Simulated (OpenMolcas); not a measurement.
# CH3Cl (chloromethane): B3PW91/def2-QZVPP (RICD fitting)

Aim: the vertical electron affinity of CH3Cl (chloromethane) at B3PW91/def2-QZVPP (RICD fitting), from 2 runs. 

The calculation is run with OpenMolcas 26.06.

**What was measured.**

From NIST CCCBDB, for the gas: dipole moment 1.87 D.

How close the calculation comes is told below.

### 1 The structure to begin with

CH3Cl has 5 atoms, charge 0, and is taken as a singlet. As SMILES, `CCl`. The coordinates come from a PBE0-D4/def2-TZVP relaxation.

Bond lengths: C1–Cl2 1.773 Å, C1–H3 1.087 Å, C1–H4 1.088 Å, C1–H5 1.088 Å. Angles: Cl2–C1–H3 108.7°, Cl2–C1–H4 108.7°, Cl2–C1–H5 108.6°, H3–C1–H4 110.3°, H3–C1–H5 110.3°, H4–C1–H5 110.3°.

### 2 A single-point energy at B3PW91/def2-QZVPP (RICD fitting)

coord.xyz

```xyz
5

C     -0.120900     0.010000     0.051300
Cl     1.469400    -0.290800    -0.672500
H     -0.284800    -0.715400     0.844700
H     -0.880000    -0.097100    -0.720100
H     -0.133800     1.019700     0.455100
```

job.inp

```
&GATEWAY
BasLib = $CurrDir
Coord = coord.xyz
Basis = def2-QZVPP
Group = NoSym
RICD
&SEWARD
&SCF
KSDFT = HYB_GGA_XC_B3PW91
PrOrbitals = 0
```

The basis set def2-QZVPP is read from a file made from the Basis Set Exchange's data (not shown).

On the command line:

```
$ export MOLCAS_MEM=1860
$ pymolcas job.inp > job.log
```

The log of the run:

```text
--- Start Module: gateway ---
[...]
--- Stop Module: gateway /rc=_RC_ALL_IS_WELL_ ---
[...]
--- Start Module: seward ---
[...]
      Basis functions          217
--- Stop Module: seward /rc=_RC_ALL_IS_WELL_ ---
[...]
--- Start Module: scf ---
[...]
       Convergence after  10 Iterations
[...]
::    Total KS-DFT energy                            -500.1068321497
[...]
      Total spin, S                                     0.0000000000
[...]
      Total electronic charge=   26.000000
      Total            charge=   -0.000000
[...]
      Dipole Moment (debye):
      Origin of the operator (angstrom)=    0.9726   -0.1968   -0.4464
                   X= -1.7122E+00               Y=  3.2389E-01               Z=  7.7924E-01           Total=  1.9088E+00
      Quadrupole Moment (debye*angstrom):
[...]
--- Stop Module: scf /rc=_RC_ALL_IS_WELL_ ---
[...]
```

Run time: 37 s. Hardware: 1 thread of Arm Neoverse V1, shared host; peak memory 0.31 GiB.

### 3 The doublet anion at the same level

coord.xyz is that of step 2.

job.input

```
&GATEWAY
  BASLIB=$CurrDir
  COORD=coord.xyz
  BASIS=def2-QZVPP
  GROUP=NoSym
  RICD

&SEWARD

&SCF
  UHF
  CHARGE=-1
  SPIN=2
  KSDFT=HYB_GGA_XC_B3PW91
  PRORBITALS=0
```

The basis set def2-QZVPP is read from a file made from the Basis Set Exchange's data (not shown).

On the command line:

```
$ export MOLCAS_MEM=1860
$ pymolcas job.input > job.log
```

The log of the run:

```text
--- Start Module: gateway ---
[...]
--- Stop Module: gateway /rc=_RC_ALL_IS_WELL_ ---
[...]
--- Start Module: seward ---
[...]
      Basis functions          217
--- Stop Module: seward /rc=_RC_ALL_IS_WELL_ ---
[...]
--- Start Module: scf ---
[...]
       Convergence after  17 Iterations
[...]
::    Total KS-DFT energy                            -500.0402738661
[...]
      Total spin, S                                     0.5003758440
[...]
      Total electronic charge=   27.000000
      Total            charge=   -1.000000
[...]
      Dipole Moment (debye):
      Origin of the operator (angstrom)=    0.9726   -0.1968   -0.4464
                   X=  4.6332E+00               Y= -8.7638E-01               Z= -2.1083E+00           Total=  5.1652E+00
      Center of Charge (angstrom)
[...]
--- Stop Module: scf /rc=_RC_ALL_IS_WELL_ ---
[...]
```

Wall time 94 s (1 thread of Arm Neoverse V1, shared host); peak memory 0.31 GiB.

### 4 What came out

Level: B3PW91/def2-QZVPP (RICD fitting).

| quantity | value |
| --- | --- |
| singlet CH3Cl: total energy | -500.10683 Eh |
| singlet CH3Cl: dipole moment | 1.91 D |
| singlet CH3Cl: HOMO energy | -8.24 eV |
| singlet CH3Cl: LUMO energy | 0.26 eV |
| singlet CH3Cl: HOMO–LUMO gap | 8.50 eV |
| doublet anion: total energy | -500.04027 Eh |
| doublet anion: HOMO energy (highest over α and β) | 3.36 eV |
| doublet anion: LUMO energy (lowest over α and β) | 5.10 eV |
| doublet anion: ⟨S²⟩ | 0.751 |
| vertical electron affinity (to the doublet anion) | -1.811 eV |

What this shows: The anion lies 1.81 eV (42 kcal/mol) above the neutral: the electron isn't bound at this level, and such a value depends on the basis. Without diffuse functions anions come out too high. Mulliken charges (singlet CH3Cl) run from -0.20 on Cl2 to +0.10 on H3; in a basis this large or diffuse they mean little. At B3PW91/def2-QZVPP: Experiment gives 1.87 D for the dipole moment (NIST CCCBDB), so the computed value is 0.04 D (2.1 %) too high. Mulliken charges (doublet anion) run from -0.57 on Cl2 to +0.84 on C1; in a basis this large or diffuse they mean little. The HOMO (doublet anion) lies at positive energy, 3.36 eV; only total energies tell whether the electron is bound.
